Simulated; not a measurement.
**BH2(nPr) (C₃H₉B): structure and electronic state**

Aim: characterise BH2(nPr) (C₃H₉B) as a singlet: its structure, frontier levels and distribution of charge.

Program: an electronic-structure code, Gaussian basis. Level of theory: RKS PBE0-D4/def2-TZVP. These are calculated values, not measurements.

The runs, in order: a search for the lowest solution at PBE0-D4/def2-SVP; a single point at PBE0-D4/def2-TZVP.

2 further runs of the same task are left out: 2 set aside as unsound or not needed.

### 1 The geometry

The geometry is that of the singlet, from an earlier relaxation (PBE0-D4/def2-SVP).

13 atoms, charge 0, spin multiplicity 1.

Atoms are counted from 1 here; the program's logs count them from 0.

Bond lengths: B1–C2 1.561 Å, B1–H5 1.212 Å, B1–H6 1.212 Å, C2–C3 1.544 Å, C2–H7 1.104 Å, C2–H8 1.103 Å, C3–C4 1.522 Å, C3–H9 1.104 Å, C3–H10 1.104 Å, C4–H11 1.102 Å, C4–H12 1.101 Å, C4–H13 1.102 Å. Angles: C2–B1–H5 121.5°, C2–B1–H6 120.4°, H5–B1–H6 117.9°, B1–C2–C3 107.3°, B1–C2–H7 111.8°, B1–C2–H8 112.8°, C3–C2–H7 108.1°, C3–C2–H8 108.7°, H7–C2–H8 108.0°, C2–C3–C4 112.9°, C2–C3–H9 109.8°, C2–C3–H10 109.7°, C4–C3–H9 109.1°, C4–C3–H10 109.3°, H9–C3–H10 105.7°, C3–C4–H11 111.1°, C3–C4–H12 111.4°, C3–C4–H13 111.2° and more.

Bonds by kind at the end (by distance):

```
bond  count  shortest (Å)  longest (Å)
 C–C      2         1.522        1.544
 B–C      1         1.561        1.561
 C–H      7         1.101        1.104
 B–H      2         1.212        1.212
```

### 2 Searching for the lowest solution, PBE0-D4/def2-SVP

start.molden holds the orbitals of an earlier run on this state, given as this run's starting guess.

Input file in.yaml:

```yaml
crystal:
  periodic: [false, false, false]
  atoms:
    - {symbol: B, position_ang: [1.003541, 1.680783, 0.742761]}
    - {symbol: C, position_ang: [0.226122, 0.330114, 0.835662]}
    - {symbol: C, position_ang: [-0.089357, -0.117311, -0.607842]}
    - {symbol: C, position_ang: [-0.853538, -1.432355, -0.666755]}
    - {symbol: H, position_ang: [2.215069, 1.715548, 0.735398]}
    - {symbol: H, position_ang: [0.405242, 2.724726, 0.593747]}
    - {symbol: H, position_ang: [-0.729063, 0.443962, 1.376682]}
    - {symbol: H, position_ang: [0.807523, -0.464028, 1.332524]}
    - {symbol: H, position_ang: [0.848397, -0.217603, -1.182134]}
    - {symbol: H, position_ang: [-0.672320, 0.667045, -1.121178]}
    - {symbol: H, position_ang: [-1.816303, -1.355781, -0.136835]}
    - {symbol: H, position_ang: [-1.064877, -1.728253, -1.706084]}
    - {symbol: H, position_ang: [-0.280445, -2.246846, -0.195955]}
basis:
  gaussian: {orbitals: def2-SVP, initial_orbitals: start.molden}
hamiltonian: {xc: pbe0, dispersion: d4}
output: {orbitals: {seedname: orbitals}}
```

Run with:

```console
$ dft run in.yaml --threads 2 --pin off --events-out ev --progress --plain --max-ram 4352MiB
```

Output:

```text
Functional definition: PBE0
  name "PBE0"
  cite "Adamo & Barone, J. Chem. Phys. 110, 6158 (1999) doi:10.1063/1.478522"
  cite "Perdew, Burke & Ernzerhof, Phys. Rev. Lett. 77, 3865 (1996) doi:10.1103/PhysRevLett.77.3865"
  parent pbe
  parameter a = 0.25
  parameter kappa = 0.804
  parameter beta = 0.06672455060314922
  exchange = (1 - a)*pbe_x(kappa = kappa, mu = beta*pi^2/3) + a*exact_x
  correlation = pbe_c(beta = beta)
1150 factors; their error is unknown
mean field evaluation 1: about -3833.1662 eV, gradient 9.7e1 eV
mean field evaluation 2: about -3869.9405 eV, gradient 7.2e1 eV
mean field evaluation 4: about -3925.0308 eV, gradient 1.2e1 eV
mean field evaluation 8: about -3925.6447 eV, gradient 8.8e-5 eV
mean field evaluation 16: about -3925.6446 eV, gradient 2.6e-1 eV
mean field -3925.64472755 eV, -144.2647828399 hartree, gradient 8.9e-5 eV, S^2 0.000000; 1 other end points of the search recorded, 0 dependent functions left out
reference -3925.64475513 eV, -144.2647838533 hartree; 16, 16 occupied and 85, 85 virtual orbitals, 1150 factors
Total energy: -3925.81011117 eV, -144.2708605758 hartree
```

Wall time 1.8 s (2 threads of Arm Neoverse V2, shared host).

Report: HOMO -8.70 eV, LUMO -1.20 eV.

### 3 Single point, PBE0-D4/def2-TZVP

in.yaml: that of step 2 with these lines changed.

```diff
@@ -17,4 +17,5 @@
 basis:
-  gaussian: {orbitals: def2-SVP, initial_orbitals: start.molden}
+  gaussian: {orbitals: def2-TZVP, initial_orbitals: start.molden}
 hamiltonian: {xc: pbe0, dispersion: d4}
+scf: {omitted_lower_state_checks: [starts]}
 output: {orbitals: {seedname: orbitals}}
```

The command is unchanged.

Output:

```text
Functional definition: PBE0
  name "PBE0"
  cite "Adamo & Barone, J. Chem. Phys. 110, 6158 (1999) doi:10.1063/1.478522"
  cite "Perdew, Burke & Ernzerhof, Phys. Rev. Lett. 77, 3865 (1996) doi:10.1103/PhysRevLett.77.3865"
  parent pbe
  parameter a = 0.25
  parameter kappa = 0.804
  parameter beta = 0.06672455060314922
  exchange = (1 - a)*pbe_x(kappa = kappa, mu = beta*pi^2/3) + a*exact_x
  correlation = pbe_c(beta = beta)
these checks for a lower state are left out or cut short: starts
1105 factors; their error is unknown
mean field evaluation 1: about -3928.0160 eV, gradient 8.3e1 eV
mean field evaluation 2: about -3929.8195 eV, gradient 1.6e0 eV
mean field evaluation 4: about -3929.8033 eV, gradient 5.0e-1 eV
mean field evaluation 8: about -3929.8037 eV, gradient 1.4e-5 eV
mean field -3929.80369378 eV, -144.4176220298 hartree, gradient 1.4e-5 eV, S^2 0.000000; 0 other end points of the search recorded, 0 dependent functions left out
reference -3929.80372866 eV, -144.4176233115 hartree; 16, 16 occupied and 162, 162 virtual orbitals, 1105 factors
Total energy: -3929.96908470 eV, -144.4237000340 hartree
Checks for a lower state left out: starts
```

Wall time 2.4 s (2 threads of Arm Neoverse V2, shared host).

From the report: HOMO -8.70 eV, LUMO -1.30 eV.

Mulliken charges, from this run's orbitals:

B1 -0.01; C2 -0.23; C3 -0.22; C4 -0.35; H5 0.01; H6 0.01; H7 0.10; H8 0.10; H9 0.11; H10 0.11; H11 0.12; H12 0.12; H13 0.12

Largest Mayer bond orders: B1–C2 1.04; C3–C4 1.00; B1–H5 0.99; B1–H6 0.99; C2–C3 0.98; C4–H11 0.97; C4–H13 0.97; C4–H12 0.97; C3–H9 0.96; C3–H10 0.96.

### 4 Results

| quantity | value |
| --- | --- |
| point group | C1 |
| commonest bond, hydrogen aside | C–C, 2 of mean length 1.533 Å |
| HOMO, LUMO at PBE0-D4/def2-TZVP | -8.70, -1.30 eV |

**Reading.** No usable vibrations, so a minimum isn't proven. The point group is read from a loosely relaxed geometry; soft torsions can leave it below the true symmetry.
